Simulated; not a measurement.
# AlCl (SMILES [Al][Cl]): HSE06/aug-cc-pVTZ

Aim: the vertical singlet–triplet gap of AlCl at HSE06/aug-cc-pVTZ, from 2 runs. 

The results are computed with an electronic-structure code.

34 further runs of the same task are left out: 34 set aside as unsound or not needed.

**What is known from experiment.**

For the free AlCl molecule, ultraviolet absorption in laser-ablated gas cooled by helium puts the A¹Π(v′=0) ← X¹Σ⁺(v=0) Q branch of Al³⁵Cl, a peak of overlapping lines, at 38237.4877 ± 0.0005 cm⁻¹ [1]. Laser-induced fluorescence in a cryogenic buffer-gas beam used the same Q transitions, at a nominal wavelength of 261.5 nm [2]. A Dunham fit to the absorption data, which cover only the 0–0 and 1–1 bands, gives a minimum-to-minimum energy Tₑ of 38253.22 ± 0.02 cm⁻¹ [1]. The Q-branch peak lies about 16 cm⁻¹ below this, chiefly because the zero-point energy is smaller in the A state.

For the A state, the fit gives harmonic frequencies ωₑ of 452.54 ± 0.05 cm⁻¹ (Al³⁵Cl) and 447.19 ± 0.05 cm⁻¹ (Al³⁷Cl) [1]; anharmonicity puts the fundamentals about 11 cm⁻¹ lower. The rotational constants Bₑ are 0.24535 ± 0.00002 and 0.23958 ± 0.00002 cm⁻¹, respectively [1]. The equilibrium bond length is reported as 2.1220 Å [1], but Bₑ implies a bond about 0.002 Å longer, so the third decimal is doubtful.

For the a³Π₁ state, two experimental Tₑ values quoted from earlier work are 24593.84 and 24855.46 cm⁻¹ [1]. Their difference is close to the zero-point energy of the triplet state, so the higher value may refer to its v=0 level, counted from the ground-state minimum, rather than to its own minimum. The same two experiments give a³Π₁–a³Π₀ splittings of 65.84 and 62.36 cm⁻¹, and a³Π₂–a³Π₁ splittings of 64.16 and 64.29 cm⁻¹ [1]; the spread is thus much larger for the lower interval.

Sources

[1] "Spectroscopy on the $A^1\Pi \leftarrow X^1\Sigma^+$ Transition of Buffer-Gas Cooled AlCl" (2021, arXiv:2105.01211)
[2] "Low Duty Cycle Pulsed UV Technique for Spectroscopy of Aluminum Monochloride" (2024, arXiv:2406.03483)

This is context; the session makes no direct comparison.

### Step 1. The structure to begin with

AlCl: 2 atoms, total charge 0, spin state singlet. As SMILES, `[Al][Cl]`. Geometry: the measured bond length.

Bond lengths: Al1–Cl2 2.130 Å.

### Step 2. A single-point energy at HSE06/aug-cc-pVTZ

run.yaml reads:

```yaml
basis:
  gaussian:
    orbitals: aug-cc-pVTZ
crystal:
  periodic: [false, false, false]
  atoms:
    - {symbol: Al, position_ang: [0.000000, 0.000000, 0.000000]}
    - {symbol: Cl, position_ang: [0.000000, 0.000000, 2.130113]}
hamiltonian:
  xc: {name: HSE06}
accuracy: high
output: {orbitals: {seedname: orbitals}}
```

The run is started by

```bash
$ dft run run.yaml --threads 1 --pin off --max-ram 3480MiB --events-out events.jsonl --progress --plain --runs-dir runs
```

What it wrote:

```text
Warning: RAYON_NUM_THREADS=1 ignored (pool sized by the plan → 1); use --threads N
Functional definition: HSE06
  name "HSE06"
  parameter a = 0.25
  parameter omega = 0.11/bohr
  exchange = pbe_x - a*pbe_x_sr(omega) + a*exact_x_sr(omega)
  correlation = pbe_c
1311 factors; integrals over basis functions are off by at most 4.0e-9 eV
135 factors; integrals over basis functions are off by at most 1.9e-9 eV
mean field evaluation 1: about -19113.4094 eV, gradient 1.6e1 eV
mean field evaluation 2: about -19112.8764 eV, gradient 2.2e1 eV
mean field evaluation 4: about -19114.1678 eV, gradient 7.0e-1 eV
mean field evaluation 8: about -19114.1693 eV, gradient 1.3e-2 eV
mean field evaluation 16: about -19114.1693 eV, gradient 4.6e-7 eV
mean field -19114.16930954 eV, -702.4327660765 hartree, gradient 2.9e-8 eV, S^2 0.000000; 0 other end points of the search recorded, 0 dependent functions left out
reference -19114.16931260 eV, -702.4327661889 hartree; 15, 15 occupied and 85, 85 virtual orbitals, 1311 factors
Total energy: -19114.16931260 eV, -702.4327661889 hartree
```

Run time: 4.2 s. Hardware: 1 thread of AMD EPYC 7R13 (Zen 3), shared host; peak memory 0.24 GiB.

### Step 3. The triplet

run.yaml reads:

```yaml
crystal:
  periodic: [false, false, false]
  atoms:
    - {symbol: Al, position_ang: [0.000000, 0.000000, 0.000000]}
    - {symbol: Cl, position_ang: [0.000000, 0.000000, 2.130113]}
basis:
  gaussian:
    orbitals: aug-cc-pVTZ
magnetization:
  spin_polarized: true
  initial_magnetization: 2
hamiltonian:
  xc: hse06
accuracy: high
output: {orbitals: {seedname: orbitals}}
```

The run is started by

```bash
$ dft run run.yaml --threads 1 --pin off --max-ram 3480MiB --events-out events.jsonl --progress --plain --runs-dir runs
```

What it wrote, shortened:

```text
Warning: RAYON_NUM_THREADS=1 ignored (pool sized by the plan → 1); use --threads N
[... 6 set-up lines as earlier in the session ...]
1311 factors; integrals over basis functions are off by at most 4.0e-9 eV
135 factors; integrals over basis functions are off by at most 1.9e-9 eV
mean field evaluation 1: about -19110.5479 eV, gradient 1.0e1 eV
mean field evaluation 2: about -19110.2043 eV, gradient 1.4e1 eV
mean field evaluation 4: about -19111.3211 eV, gradient 6.8e-1 eV
mean field evaluation 8: about -19111.3801 eV, gradient 2.5e-2 eV
mean field evaluation 16: about -19111.3801 eV, gradient 1.1e-5 eV
mean field evaluation 32: about -19111.3801 eV, gradient 5.5e-7 eV
mean field -19111.38012971 eV, -702.3302656080 hartree, gradient 3.7e-8 eV, S^2 2.001771; 1 other end points of the search recorded, 0 dependent functions left out
reference -19111.38013548 eV, -702.3302658200 hartree; 16, 14 occupied and 84, 86 virtual orbitals, 1311 factors
Total energy: -19111.38013548 eV, -702.3302658200 hartree
```

Run time: 13 s. Hardware: 1 thread of AMD EPYC 7R13 (Zen 3), shared host; peak memory 0.32 GiB.

### Step 4. Results

Level: HSE06/aug-cc-pVTZ.

```
                                        quantity          value
                           singlet: total energy  -702.43277 Eh
                            singlet: HOMO energy       -6.60 eV
                            singlet: LUMO energy       -2.05 eV
                          singlet: HOMO–LUMO gap        4.56 eV
                           triplet: total energy  -702.33027 Eh
     triplet: HOMO energy (highest over α and β)       -3.92 eV
                                   triplet: ⟨S²⟩          2.002
vertical energy of the triplet above the singlet       2.789 eV
```

At this shape the triplet lies 2.79 eV (269 kJ/mol) above the singlet.
